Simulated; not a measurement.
# AlBH (sextet): trial inputs and their diagnosis

2 inputs are run for AlBH (sextet) as typed; the log has to tell whether the result can be used and what must change.

The runs use an electronic-structure code, Gaussian basis; the settings change from run to run.

19 further runs of the same task are left out: 5 that didn't finish, 14 set aside as unsound or not needed. Runs told in other sessions of the task aren't counted.

**1. The system**

The geometry is a PBE0/def2-TZVP stationary point (not a proven minimum) of the parent state, kept for this charge and spin.

3 atoms, charge 0, spin multiplicity 6.

Atoms are counted from 1 here; the program's logs count them from 0.

Bond lengths: B1–Al2 1.941 Å, B1–H3 1.185 Å. Angles: Al2–B1–H3 180.0°.

**2. Try 1**

in.yaml

```yaml
crystal:
  periodic: [false, false, false]
  atoms:
    - {symbol: B, position_ang: [0.000000, 0.000000, 0.251900]}
    - {symbol: Al, position_ang: [0.000000, 0.000000, -1.688900]}
    - {symbol: H, position_ang: [0.000000, 0.000000, 1.437000]}
basis:
  gaussian: {orbitals: aug-cc-pVDZ, point_charges: [{charge: -1.00, position_ang: [3.340, -0.114, -0.313]}]}
magnetization: {spin_polarized: false, initial_magnetization: 5}
correlation: {active_space: {window: {electrons: 2, orbitals: 1}}}
scf: {lower_state_search: off}
```

On the command line:

```console
$ dft run in.yaml --threads 1 --pin off --events-out ev --progress --plain --max-ram 2393MiB
```

What it wrote:

```text
Functional definition: HF
  name "HF"
  cite "Fock, Z. Phys. 61, 126 (1930) doi:10.1007/BF01340294"
  parent pbe
  exchange = exact_x
  correlation = 0
these checks for a lower state are left out or cut short: stability, starts, cluster_reference, orbital_swaps, neighbouring_geometries, increment
588 factors; integrals over basis functions are off by at most 6.9e-4 eV
mean field evaluation 1: about -7258.2749 eV, gradient 1.1e1 eV
mean field evaluation 2: about -7258.2762 eV, gradient 1.1e1 eV
mean field evaluation 4: about -7260.5964 eV, gradient 2.9e0 eV
mean field evaluation 8: about -7262.0995 eV, gradient 2.8e0 eV
mean field evaluation 16: about -7262.6842 eV, gradient 8.7e-1 eV
mean field -7262.80451828 eV, -266.9031431410 hartree, gradient 2.3e-6 eV, S^2 8.750000; 0 other end points of the search recorded, 0 dependent functions left out
reference -7262.80451828 eV, -266.9031431410 hartree; 12, 7 occupied and 47, 52 virtual orbitals, 588 factors
Error: 2 electrons in 1 orbitals form no window around the highest filled level of the reference
```

Run time: 0.48 s. Hardware: 1 thread of Arm Neoverse V2, shared host.

**Diagnosis.** The run stopped with an error. The active window can't be built from these electrons and orbitals. To mend it, choose counts that fit the spin, the electrons and the basis.

**3. Try 2**

in.yaml

```yaml
crystal:
  periodic: [false, false, false]
  atoms:
    - {symbol: B, position_ang: [0.000000, 0.000000, 0.251900]}
    - {symbol: Al, position_ang: [0.000000, 0.000000, -1.688900]}
    - {symbol: H, position_ang: [0.000000, 0.000000, 1.437000]}
basis:
  gaussian: {orbitals: 6-31G}
magnetization: {spin_polarized: true, initial_magnetization: 11}
hamiltonian: {xc: {name: PBE}}
correlation: {method: ccsdt, electrons: outside_noble_gas, diis_vectors: 4}
```

The command is unchanged.

What it wrote, shortened:

```text
Functional definition: PBE
  name "PBE"
  cite "Perdew, Burke & Ernzerhof, Phys. Rev. Lett. 77, 3865 (1996) doi:10.1103/PhysRevLett.77.3865"
  parent pbe
[...]
494 factors; integrals over basis functions are off by at most 1.6e-7 eV
[...]
a density is far from that of the atoms, so the factors are made again for it
525 factors; integrals over basis functions are off by at most 4.5e-8 eV
[...]
mean field -7080.10307311 eV, -260.1889888705 hartree, gradient 1.2e-6 eV, S^2 35.750005; 8 other end points of the search recorded, 0 dependent functions left out
reference -7071.46815843 eV, -259.8716616089 hartree; 15, 4 occupied and 9, 20 virtual orbitals, 525 factors
second order -0.29412050 eV of doubles, -0.08180460 eV of singles
cycle   1  -0.45722848 eV  change   -8.1e-2 eV  update   3.2e-2
[...]
cycle  19  -0.49996975 eV  change    7.2e-7 eV  update   1.6e-6
Total energy: -7071.96812818 eV, -259.8900351585 hartree
```

Wall time 8.5 s (1 thread of Arm Neoverse V2, shared host).

**Diagnosis.** The run converged, which proves nothing about the input. Far too many unpaired electrons are asked for. Its energy belongs to the state of multiplicity 12, not to the sextet that was meant. Cure: set initial_magnetization to that of the wanted state.

**4. How the runs ended**

| try | level | ended | cause | time |
| --- | --- | --- | --- | --- |
| 1 | CASSCF(2,1)/aug-cc-pVDZ | stopped by an error | the active window can't be built from these electrons and orbitals | 0.48 s |
| 2 | CCSDT/6-31G | converged | far too many unpaired electrons are asked for | 8.5 s |

1 stopped by an error, 1 converged. The input that converges on a wrong geometry or spin is the dangerous one: no error points at it, so geometry and ⟨S²⟩ have to be checked.
